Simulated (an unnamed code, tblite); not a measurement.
# The cluster CuSe₂+: spin-state energies by level

Is the singlet the ground state of the cluster CuSe₂+? Other spin states are computed and compared level by level.

Computed with the unnamed code, Gaussian basis. Level: as each input shows.

The runs, in order: triplet, relaxed (GFN1-xTB, GFN2-xTB, PBE0-D4/def2-TZVP, PBE-D4/def2-TZVP, r2SCAN-D4/def2-TZVP, LC-ωPBE/def2-TZVP, PBE-QIDH/def2-TZVP, B3LYP-D4/def2-TZVP, HSE06-D4/def2-TZVP, ωB97X-V/def2-TZVP, PBE+5HF/def2-TZVP, PBE+10HF/def2-TZVP, PBE+15HF/def2-TZVP, PBE+35HF/def2-TZVP, PBE+50HF/def2-TZVP, HF/STO-3G, RPA/def2-TZVP); quintet, relaxed (GFN1-xTB, GFN2-xTB, PBE0-D4/def2-TZVP, PBE-D4/def2-TZVP, r2SCAN-D4/def2-TZVP, LC-ωPBE/def2-TZVP, PBE-QIDH/def2-TZVP, B3LYP-D4/def2-TZVP, HSE06-D4/def2-TZVP, ωB97X-V/def2-TZVP, PBE+5HF/def2-TZVP, PBE+10HF/def2-TZVP, PBE+15HF/def2-TZVP, PBE+35HF/def2-TZVP, PBE+50HF/def2-TZVP, HF/STO-3G, RPA/def2-TZVP); broken-symmetry singlet, at the geometry of the singlet (PBE0-D4/def2-TZVP, PBE-D4/def2-TZVP, r2SCAN-D4/def2-TZVP); the singlet's energies come from earlier runs.

1 further run of the same task is left out (it didn't finish).

**1. The relaxed structure**

The singlet was relaxed beforehand with r2SCAN-D4/def2-TZVP. At that level it is the lowest of the isomers that a small search found.

3 atoms, charge 1, spin multiplicity 1.

Atoms are counted from 1 here; the program's logs count them from 0.

Bond lengths: Cu1–Se3 2.260 Å, Se2–Se3 2.178 Å. Angles: Cu1–Se3–Se2 105.8°.

No spin-orbit coupling is included. The ion is computed in the gas phase, without counter-ions or solvent.

**2. Relaxing the triplet**

in.yaml

```yaml
crystal:
  periodic: [false, false, false]
  atoms:
    - {symbol: Cu, position_ang: [1.301829, -0.123838, 1.297602]}
    - {symbol: Se, position_ang: [-1.092588, 0.961670, -1.074133]}
    - {symbol: Se, position_ang: [-0.209251, -0.837822, -0.223469]}
basis:
  gaussian: {orbitals: def2-TZVP}
total_charge: 1
magnetization: {spin_polarized: true, initial_magnetization: 2}
hamiltonian: {xc: r2scan, dispersion: d4}
scf: {lower_state_search: "off"}
output: {orbitals: {seedname: orbitals}}
relax: {f_tol: 0.02, max_steps: 100}
```

Run with:

```
$ dft run in.yaml --threads 4 --pin off --events-out ev --progress --plain --max-ram 3916MiB
```

The program printed, cut to the lines that bear on the results:

```text
Functional definition: r2SCAN
  name "r2SCAN"
  cite "Furness, Kaplan, Ning, Perdew & Sun, J. Phys. Chem. Lett. 11, 8208 (2020) doi:10.1021/acs.jpclett.0c02405"
  cite "Furness, Kaplan, Ning, Perdew & Sun, J. Phys. Chem. Lett. 11, 9248 (2020) doi:10.1021/acs.jpclett.0c03077"
  parent r2scan
[...]
1227 factors; their error is unknown
[...]
mean field -175332.32256450 eV, -6443.3440097286 hartree, gradient 9.5e-6 eV, S^2 2.009908; 0 other end points of the search recorded, 0 dependent functions left out
[...]
reference -175332.32257916 eV, -6443.3440102675 hartree; 49, 47 occupied and 92, 94 virtual orbitals, 1227 factors
[...]
relax step   8: F+E_penalty+E_count = -175332.64643074 eV  Δ(F+E_penalty+E_count) = -7.367e-5 eV  max|allowed force component| = 3.224e-3 eV/Å  Δτ_max = 0.0018 Å  (18 SCF iters, accepted)
Total energy: -175332.64644565 eV, -6443.3559121415 hartree
Atom 0 at     0.953816     0.271662     0.957015 Å, force    -0.000416    -0.000675    -0.000427 eV/Å
Atom 1 at    -0.644046     0.970931    -0.626146 Å, force    -0.000588     0.003224    -0.000531 eV/Å
Atom 2 at    -0.309780    -1.242584    -0.330869 Å, force     0.001003    -0.002549     0.000958 eV/Å
Dipole moment:     0.482541     0.137452     0.484159 e Å
Checks for a lower state left out: stability, starts, cluster_reference, orbital_swaps, neighbouring_geometries, increment
```

Run time: 39 s. Hardware: 4 threads of Arm Neoverse V1, shared host.

Relaxation path:

| step | energy from step 1 (eV) | largest force component (eV/Å) |
| --- | --- | --- |
| 1 | 0.0000 | 0.6652 |
| 2 | -0.0267 | 0.1257 |
| 3 | -0.0700 | 0.3280 |
| 4 | -0.1685 | 0.2839 |
| 5 | -0.2977 | 0.1667 |
| 6 | -0.2988 | 0.1781 |
| 7 | -0.3041 | 0.0431 |
| 8 | -0.3042 | 0.0032 |

Distances of close pairs at the start and the end, largest changes first:

| bond | before (Å) | after (Å) | change (Å) |
| --- | --- | --- | --- |
| Cu1–Se2 | 3.541 | 2.356 | -1.185 |
| Cu1–Se3 | 2.260 | 2.355 | +0.096 |
| Se2–Se3 | 2.178 | 2.258 | +0.080 |

**3. Triplet, first pass, PBE0-D4/def2-SVP**

start.molden holds the orbitals of an earlier run on this state, given as this run's starting guess.

in.yaml

```yaml
crystal:
  periodic: [false, false, false]
  atoms:
    - {symbol: Cu, position_ang: [0.953816, 0.271662, 0.957015]}
    - {symbol: Se, position_ang: [-0.644046, 0.970931, -0.626146]}
    - {symbol: Se, position_ang: [-0.309780, -1.242584, -0.330869]}
basis:
  gaussian: {orbitals: def2-SVP, initial_orbitals: start.molden}
total_charge: 1
magnetization: {spin_polarized: true, initial_magnetization: 2}
hamiltonian: {xc: pbe0, dispersion: d4}
output: {orbitals: {seedname: orbitals}}
```

The command is unchanged.

The program printed, cut to the lines that bear on the results:

```text
Functional definition: PBE0
  name "PBE0"
  cite "Adamo & Barone, J. Chem. Phys. 110, 6158 (1999) doi:10.1063/1.478522"
  cite "Perdew, Burke & Ernzerhof, Phys. Rev. Lett. 77, 3865 (1996) doi:10.1103/PhysRevLett.77.3865"
  parent pbe
[...]
960 factors; integrals over basis functions are off by at most 7.7e-4 eV
[...]
mean field -175288.89069671 eV, -6441.7479180267 hartree, gradient 1.9e-5 eV, S^2 2.010273; 1 other end points of the search recorded, 0 dependent functions left out
reference -175288.89075069 eV, -6441.7479200104 hartree; 49, 47 occupied and 46, 48 virtual orbitals, 960 factors
Total energy: -175288.98587858 eV, -6441.7514158958 hartree
```

Wall time 3.9 s (4 threads of Arm Neoverse V1, shared host).

From the report: HOMO -12.34 eV, LUMO -9.65 eV (over both spins); ⟨S²⟩ 2.010 (pure: 2.00).

**4. Triplet, GFN1-xTB**

Tight binding, by tblite at 300 K electronic temperature and without a spin-polarisation term:

```python
tblite.interface.Calculator('GFN1-xTB', numbers, positions, charge=1, uhf=2).singlepoint()
```

Energy -290.9228 eV.

**5. Triplet, GFN2-xTB**

Tight binding, by tblite at 300 K electronic temperature and without a spin-polarisation term:

```python
tblite.interface.Calculator('GFN2-xTB', numbers, positions, charge=1, uhf=2).singlepoint()
```

Energy -266.6580 eV.

**6. Triplet, PBE0-D4/def2-TZVP**

Edit in.yaml of step 3 so:

```diff
@@ -7,3 +7,3 @@
 basis:
-  gaussian: {orbitals: def2-SVP, initial_orbitals: start.molden}
+  gaussian: {orbitals: def2-TZVP, initial_orbitals: start.molden}
 total_charge: 1
@@ -11,2 +11,3 @@
 hamiltonian: {xc: pbe0, dispersion: d4}
+scf: {omitted_lower_state_checks: [starts]}
 output: {orbitals: {seedname: orbitals}}
```

Same command.

The program printed, cut to the lines that bear on the results:

```text
Functional definition: PBE0
  name "PBE0"
  cite "Adamo & Barone, J. Chem. Phys. 110, 6158 (1999) doi:10.1063/1.478522"
  cite "Perdew, Burke & Ernzerhof, Phys. Rev. Lett. 77, 3865 (1996) doi:10.1103/PhysRevLett.77.3865"
  parent pbe
[...]
1126 factors; integrals over basis functions are off by at most 8.0e-4 eV
[...]
mean field -175311.43837396 eV, -6442.5765298823 hartree, gradient 2.2e-5 eV, S^2 2.013339; 0 other end points of the search recorded, 0 dependent functions left out
reference -175311.43840237 eV, -6442.5765309263 hartree; 49, 47 occupied and 92, 94 virtual orbitals, 1126 factors
Total energy: -175311.53353026 eV, -6442.5800268117 hartree
Checks for a lower state left out: starts
```

It took 5.5 s on 4 threads of Arm Neoverse V1, shared host.

From the report: HOMO -12.38 eV, LUMO -9.67 eV (over both spins); ⟨S²⟩ 2.013 (pure: 2.00).

**7. Triplet, PBE-D4/def2-TZVP**

Edit in.yaml of step 6 so:

```diff
@@ -10,3 +10,3 @@
 magnetization: {spin_polarized: true, initial_magnetization: 2}
-hamiltonian: {xc: pbe0, dispersion: d4}
+hamiltonian: {xc: pbe, dispersion: d4}
 scf: {omitted_lower_state_checks: [starts]}
```

Same command.

The program printed, cut to the lines that bear on the results:

```text
Functional definition: PBE
  name "PBE"
  cite "Perdew, Burke & Ernzerhof, Phys. Rev. Lett. 77, 3865 (1996) doi:10.1103/PhysRevLett.77.3865"
  parent pbe
[...]
1227 factors; their error is unknown
[...]
mean field -175307.57014010 eV, -6442.4343749099 hartree, gradient 5.2e-6 eV, S^2 2.005239; 0 other end points of the search recorded, 0 dependent functions left out
reference -175307.57017841 eV, -6442.4343763175 hartree; 49, 47 occupied and 92, 94 virtual orbitals, 1227 factors
Total energy: -175307.68359875 eV, -6442.4385444381 hartree
Checks for a lower state left out: starts
```

Wall time 3.1 s (4 threads of Arm Neoverse V1, shared host).

HOMO -11.14 eV, LUMO -10.49 eV (over both spins); ⟨S²⟩ 2.005 (pure: 2.00).

**8. Triplet, r2SCAN-D4/def2-TZVP**

Edit in.yaml of step 7 so:

```diff
@@ -10,3 +10,3 @@
 magnetization: {spin_polarized: true, initial_magnetization: 2}
-hamiltonian: {xc: pbe, dispersion: d4}
+hamiltonian: {xc: r2scan, dispersion: d4}
 scf: {omitted_lower_state_checks: [starts]}
```

Launched as before.

The program printed, cut to the lines that bear on the results:

```text
Functional definition: r2SCAN
  name "r2SCAN"
  cite "Furness, Kaplan, Ning, Perdew & Sun, J. Phys. Chem. Lett. 11, 8208 (2020) doi:10.1021/acs.jpclett.0c02405"
  cite "Furness, Kaplan, Ning, Perdew & Sun, J. Phys. Chem. Lett. 11, 9248 (2020) doi:10.1021/acs.jpclett.0c03077"
  parent r2scan
[...]
1227 factors; their error is unknown
[...]
mean field -175332.62637644 eV, -6443.3551746116 hartree, gradient 3.6e-6 eV, S^2 2.010980; 0 other end points of the search recorded, 0 dependent functions left out
reference -175332.62639135 eV, -6443.3551751595 hartree; 49, 47 occupied and 92, 94 virtual orbitals, 1227 factors
Total energy: -175332.64641486 eV, -6443.3559110100 hartree
Checks for a lower state left out: starts
```

It took 8 s on 4 threads of Arm Neoverse V1, shared host.

HOMO -11.44 eV, LUMO -10.40 eV (over both spins); ⟨S²⟩ 2.011 (pure: 2.00).

**9. Triplet, LC-ωPBE/def2-TZVP**

Edit in.yaml of step 8 so:

```diff
@@ -10,3 +10,3 @@
 magnetization: {spin_polarized: true, initial_magnetization: 2}
-hamiltonian: {xc: r2scan, dispersion: d4}
+hamiltonian: {xc: {name: LC-wPBE}}
 scf: {omitted_lower_state_checks: [starts]}
```

The command is unchanged.

The program printed, cut to the lines that bear on the results:

```text
Functional definition: LC-wPBE
  name "LC-wPBE"
  cite "Vydrov & Scuseria, J. Chem. Phys. 125, 234109 (2006) doi:10.1063/1.2409292"
  cite "Heyd & Scuseria, J. Chem. Phys. 120, 7274 (2004) doi:10.1063/1.1668634"
  cite "Ernzerhof & Perdew, J. Chem. Phys. 109, 3313 (1998) doi:10.1063/1.476928"
  cite "Perdew, Burke & Ernzerhof, Phys. Rev. Lett. 77, 3865 (1996) doi:10.1103/PhysRevLett.77.3865"
  parent pbe
[...]
1227 factors; their error is unknown
263 factors; integrals over basis functions are off by at most 5.8e-5 eV
[...]
mean field -175309.34626013 eV, -6442.4996461169 hartree, gradient 2.1e-5 eV, S^2 2.026516; 0 other end points of the search recorded, 0 dependent functions left out
reference -175309.34626013 eV, -6442.4996461171 hartree; 49, 47 occupied and 92, 94 virtual orbitals, 1227 factors
Total energy: -175309.34626013 eV, -6442.4996461171 hartree
Checks for a lower state left out: starts
```

Run time: 6.5 s. Hardware: 4 threads of Arm Neoverse V1, shared host.

From the report: HOMO -15.03 eV, LUMO -7.61 eV (over both spins); ⟨S²⟩ 2.027 (pure: 2.00).

**10. Triplet, PBE-QIDH/def2-TZVP**

Edit in.yaml of step 9 so:

```diff
@@ -10,4 +10,4 @@
 magnetization: {spin_polarized: true, initial_magnetization: 2}
-hamiltonian: {xc: {name: LC-wPBE}}
+hamiltonian: {xc: {name: PBE-QIDH}}
+correlation: {frozen_orbitals: {Cu: 9, Se: 9}}
 scf: {omitted_lower_state_checks: [starts]}
-output: {orbitals: {seedname: orbitals}}
```

The command is unchanged.

The program printed, cut to the lines that bear on the results:

```text
Functional definition: PBE-QIDH
  name "PBE-QIDH"
  cite "Brémond, Sancho-García, Pérez-Jiménez & Adamo, J. Chem. Phys. 141, 031101 (2014) doi:10.1063/1.4890314"
  cite "Perdew, Burke & Ernzerhof, Phys. Rev. Lett. 77, 3865 (1996) doi:10.1103/PhysRevLett.77.3865"
[...]
1126 factors; integrals over basis functions are off by at most 8.0e-4 eV
[...]
mean field -175276.79043559 eV, -6441.3032416321 hartree, gradient 1.8e-6 eV, S^2 2.035610; 0 other end points of the search recorded, 0 dependent functions left out
27 core orbitals not correlated: weight in the atoms' cores, before any rotation towards them, 1.000 or more for the frozen orbitals, at most 0.000 for the correlated occupied ones
reference -175276.79044666 eV, -6441.3032420391 hartree; 22, 20 occupied and 92, 94 virtual orbitals, 1126 factors
second order -28.55699252 eV of doubles, -0.00000000 eV of singles
Total energy: -175286.30944417 eV, -6441.6530587453 hartree
Checks for a lower state left out: starts
```

It took 9.5 s on 4 threads of Arm Neoverse V1, shared host.

From the report: ⟨S²⟩ 2.036 (pure: 2.00).

**11. Triplet, B3LYP-D4/def2-TZVP**

Edit in.yaml of step 10 so:

```diff
@@ -10,4 +10,4 @@
 magnetization: {spin_polarized: true, initial_magnetization: 2}
-hamiltonian: {xc: {name: PBE-QIDH}}
-correlation: {frozen_orbitals: {Cu: 9, Se: 9}}
+hamiltonian: {xc: {name: B3LYP}, dispersion: d4}
 scf: {omitted_lower_state_checks: [starts]}
+output: {orbitals: {seedname: orbitals}}
```

The command is unchanged.

The program printed, cut to the lines that bear on the results:

```text
Functional definition: B3LYP
  name "B3LYP"
  cite "Stephens, Devlin, Chabalowski & Frisch, J. Phys. Chem. 98, 11623 (1994) doi:10.1021/j100096a001"
  cite "Becke, Phys. Rev. A 38, 3098 (1988) doi:10.1103/PhysRevA.38.3098"
  cite "Lee, Yang & Parr, Phys. Rev. B 37, 785 (1988) doi:10.1103/PhysRevB.37.785"
  cite "Vosko, Wilk & Nusair, Can. J. Phys. 58, 1200 (1980) doi:10.1139/p80-159"
[...]
1126 factors; integrals over basis functions are off by at most 8.0e-4 eV
[...]
mean field -175336.58053106 eV, -6443.5004871135 hartree, gradient 1.5e-5 eV, S^2 2.010017; 0 other end points of the search recorded, 0 dependent functions left out
reference -175336.58074920 eV, -6443.5004951300 hartree; 49, 47 occupied and 92, 94 virtual orbitals, 1126 factors
Total energy: -175336.77223617 eV, -6443.5075321465 hartree
Checks for a lower state left out: starts
```

Run time: 4.9 s. Hardware: 4 threads of Arm Neoverse V1, shared host.

HOMO -12.09 eV, LUMO -9.93 eV (over both spins); ⟨S²⟩ 2.010 (pure: 2.00).

**12. Triplet, HSE06-D4/def2-TZVP**

Edit in.yaml of step 11 so:

```diff
@@ -10,3 +10,3 @@
 magnetization: {spin_polarized: true, initial_magnetization: 2}
-hamiltonian: {xc: {name: B3LYP}, dispersion: d4}
+hamiltonian: {xc: hse06, dispersion: d4}
 scf: {omitted_lower_state_checks: [starts]}
```

Launched as before.

The program printed, cut to the lines that bear on the results:

```text
Functional definition: HSE06
  name "HSE06"
  cite "Heyd, Scuseria & Ernzerhof, J. Chem. Phys. 118, 8207 (2003) doi:10.1063/1.1564060"
  cite "Krukau, Vydrov, Izmaylov & Scuseria, J. Chem. Phys. 125, 224106 (2006) doi:10.1063/1.2404663"
  cite "Heyd & Scuseria, J. Chem. Phys. 120, 7274 (2004) doi:10.1063/1.1668634"
  cite "Ernzerhof & Perdew, J. Chem. Phys. 109, 3313 (1998) doi:10.1063/1.476928"
[...]
1126 factors; integrals over basis functions are off by at most 8.0e-4 eV
57 factors; integrals over basis functions are off by at most 3.1e-6 eV
[...]
mean field -175311.55408433 eV, -6442.5807821597 hartree, gradient 2.9e-5 eV, S^2 2.013147; 0 other end points of the search recorded, 0 dependent functions left out
reference -175311.55412213 eV, -6442.5807835491 hartree; 49, 47 occupied and 92, 94 virtual orbitals, 1126 factors
Total energy: -175311.64596607 eV, -6442.5841587515 hartree
Checks for a lower state left out: starts
```

Wall time 5.5 s (4 threads of Arm Neoverse V1, shared host).

From the report: HOMO -11.99 eV, LUMO -10.04 eV (over both spins); ⟨S²⟩ 2.013 (pure: 2.00).

**13. Triplet, ωB97X-V/def2-TZVP**

Edit in.yaml of step 12 so:

```diff
@@ -10,3 +10,3 @@
 magnetization: {spin_polarized: true, initial_magnetization: 2}
-hamiltonian: {xc: hse06, dispersion: d4}
+hamiltonian: {xc: {name: wB97X-V}}
 scf: {omitted_lower_state_checks: [starts]}
```

The command is unchanged.

The program printed, cut to the lines that bear on the results:

```text
Functional definition: wB97X-V
  name "wB97X-V"
  cite "Mardirossian & Head-Gordon, Phys. Chem. Chem. Phys. 16, 9904 (2014) doi:10.1039/C3CP54374A"
  cite "Becke, J. Chem. Phys. 107, 8554 (1997) doi:10.1063/1.475007"
  cite "Vydrov & Van Voorhis, J. Chem. Phys. 133, 244103 (2010) doi:10.1063/1.3521275"
[...]
      + integral(e_c_pw_opposite_spin*poly(b97_u_opposite, cos0, cos1)) + vv10(b, c)
[...]
1126 factors; integrals over basis functions are off by at most 8.0e-4 eV
196 factors; integrals over basis functions are off by at most 2.6e-5 eV
[...]
mean field -175316.74711999 eV, -6442.7716227005 hartree, gradient 2.7e-5 eV, S^2 2.018501; 0 other end points of the search recorded, 0 dependent functions left out
reference -175316.74711844 eV, -6442.7716226433 hartree; 49, 47 occupied and 92, 94 virtual orbitals, 1126 factors
Total energy: -175316.74711844 eV, -6442.7716226433 hartree
Checks for a lower state left out: starts
```

Wall time 13 s (4 threads of Arm Neoverse V1, shared host); peak memory 0.66 GiB.

Report: HOMO -14.57 eV, LUMO -7.75 eV (over both spins); ⟨S²⟩ 2.019 (pure: 2.00).

**14. Triplet, PBE+5HF/def2-TZVP**

Edit in.yaml of step 13 so:

```diff
@@ -10,3 +10,3 @@
 magnetization: {spin_polarized: true, initial_magnetization: 2}
-hamiltonian: {xc: {name: wB97X-V}}
+hamiltonian: {xc: {text: "exchange = 0.95*pbe_x + 0.05*exact_x\ncorrelation = pbe_c"}}
 scf: {omitted_lower_state_checks: [starts]}
```

Launched as before.

The program printed, cut to the lines that bear on the results:

```text
Functional definition: unnamed
[...]
1126 factors; integrals over basis functions are off by at most 8.0e-4 eV
[...]
mean field -175308.31578920 eV, -6442.4617770087 hartree, gradient 1.8e-5 eV, S^2 2.006575; 0 other end points of the search recorded, 0 dependent functions left out
reference -175308.31582552 eV, -6442.4617783436 hartree; 49, 47 occupied and 92, 94 virtual orbitals, 1126 factors
Total energy: -175308.31582552 eV, -6442.4617783436 hartree
Checks for a lower state left out: starts
```

It took 4.7 s on 4 threads of Arm Neoverse V1, shared host.

HOMO -11.38 eV, LUMO -10.32 eV (over both spins); ⟨S²⟩ 2.007 (pure: 2.00).

**15. Triplet, PBE+10HF/def2-TZVP**

Edit in.yaml of step 14 so:

```diff
@@ -10,3 +10,3 @@
 magnetization: {spin_polarized: true, initial_magnetization: 2}
-hamiltonian: {xc: {text: "exchange = 0.95*pbe_x + 0.05*exact_x\ncorrelation = pbe_c"}}
+hamiltonian: {xc: {text: "exchange = 0.90*pbe_x + 0.10*exact_x\ncorrelation = pbe_c"}}
 scf: {omitted_lower_state_checks: [starts]}
```

Launched as before.

The program printed, cut to the lines that bear on the results:

```text
Functional definition: unnamed
[...]
1126 factors; integrals over basis functions are off by at most 8.0e-4 eV
[...]
mean field -175309.07580068 eV, -6442.4897069155 hartree, gradient 2.2e-5 eV, S^2 2.008070; 0 other end points of the search recorded, 0 dependent functions left out
reference -175309.07583503 eV, -6442.4897081779 hartree; 49, 47 occupied and 92, 94 virtual orbitals, 1126 factors
Total energy: -175309.07583503 eV, -6442.4897081779 hartree
Checks for a lower state left out: starts
```

Run time: 4.7 s. Hardware: 4 threads of Arm Neoverse V1, shared host.

HOMO -11.63 eV, LUMO -10.16 eV (over both spins); ⟨S²⟩ 2.008 (pure: 2.00).

**16. Triplet, PBE+15HF/def2-TZVP**

Edit in.yaml of step 15 so:

```diff
@@ -10,3 +10,3 @@
 magnetization: {spin_polarized: true, initial_magnetization: 2}
-hamiltonian: {xc: {text: "exchange = 0.90*pbe_x + 0.10*exact_x\ncorrelation = pbe_c"}}
+hamiltonian: {xc: {text: "exchange = 0.85*pbe_x + 0.15*exact_x\ncorrelation = pbe_c"}}
 scf: {omitted_lower_state_checks: [starts]}
```

The command is unchanged.

The program printed, cut to the lines that bear on the results:

```text
Functional definition: unnamed
[...]
1126 factors; integrals over basis functions are off by at most 8.0e-4 eV
[...]
mean field -175309.84978560 eV, -6442.5181503367 hartree, gradient 8.7e-6 eV, S^2 2.009705; 0 other end points of the search recorded, 0 dependent functions left out
reference -175309.84981797 eV, -6442.5181515264 hartree; 49, 47 occupied and 92, 94 virtual orbitals, 1126 factors
Total energy: -175309.84981797 eV, -6442.5181515264 hartree
Checks for a lower state left out: starts
```

It took 4.9 s on 4 threads of Arm Neoverse V1, shared host.

Report: HOMO -11.88 eV, LUMO -9.99 eV (over both spins); ⟨S²⟩ 2.010 (pure: 2.00).

**17. Triplet, PBE+35HF/def2-TZVP**

Edit in.yaml of step 16 so:

```diff
@@ -10,3 +10,3 @@
 magnetization: {spin_polarized: true, initial_magnetization: 2}
-hamiltonian: {xc: {text: "exchange = 0.85*pbe_x + 0.15*exact_x\ncorrelation = pbe_c"}}
+hamiltonian: {xc: {text: "exchange = 0.65*pbe_x + 0.35*exact_x\ncorrelation = pbe_c"}}
 scf: {omitted_lower_state_checks: [starts]}
```

The command is unchanged.

The program printed, cut to the lines that bear on the results:

```text
Functional definition: unnamed
[...]
1126 factors; integrals over basis functions are off by at most 8.0e-4 eV
[...]
mean field -175313.07927553 eV, -6442.6368319026 hartree, gradient 4.9e-5 eV, S^2 2.017369; 0 other end points of the search recorded, 0 dependent functions left out
reference -175313.07929997 eV, -6442.6368328007 hartree; 49, 47 occupied and 92, 94 virtual orbitals, 1126 factors
Total energy: -175313.07929997 eV, -6442.6368328007 hartree
Checks for a lower state left out: starts
```

It took 5.5 s on 4 threads of Arm Neoverse V1, shared host.

HOMO -12.88 eV, LUMO -9.35 eV (over both spins); ⟨S²⟩ 2.017 (pure: 2.00).

**18. Triplet, PBE+50HF/def2-TZVP**

Edit in.yaml of step 17 so:

```diff
@@ -10,3 +10,3 @@
 magnetization: {spin_polarized: true, initial_magnetization: 2}
-hamiltonian: {xc: {text: "exchange = 0.65*pbe_x + 0.35*exact_x\ncorrelation = pbe_c"}}
+hamiltonian: {xc: {text: "exchange = 0.50*pbe_x + 0.50*exact_x\ncorrelation = pbe_c"}}
 scf: {omitted_lower_state_checks: [starts]}
```

Same command.

The program printed, cut to the lines that bear on the results:

```text
Functional definition: unnamed
[...]
1126 factors; integrals over basis functions are off by at most 8.0e-4 eV
[...]
mean field -175315.63469524 eV, -6442.7307418450 hartree, gradient 2.2e-5 eV, S^2 2.023993; 0 other end points of the search recorded, 0 dependent functions left out
reference -175315.63471376 eV, -6442.7307425252 hartree; 49, 47 occupied and 92, 94 virtual orbitals, 1126 factors
Total energy: -175315.63471376 eV, -6442.7307425252 hartree
Checks for a lower state left out: starts
```

Wall time 6.5 s (4 threads of Arm Neoverse V1, shared host).

HOMO -13.65 eV, LUMO -8.88 eV (over both spins); ⟨S²⟩ 2.024 (pure: 2.00).

(Continued in part 2 of 3.)
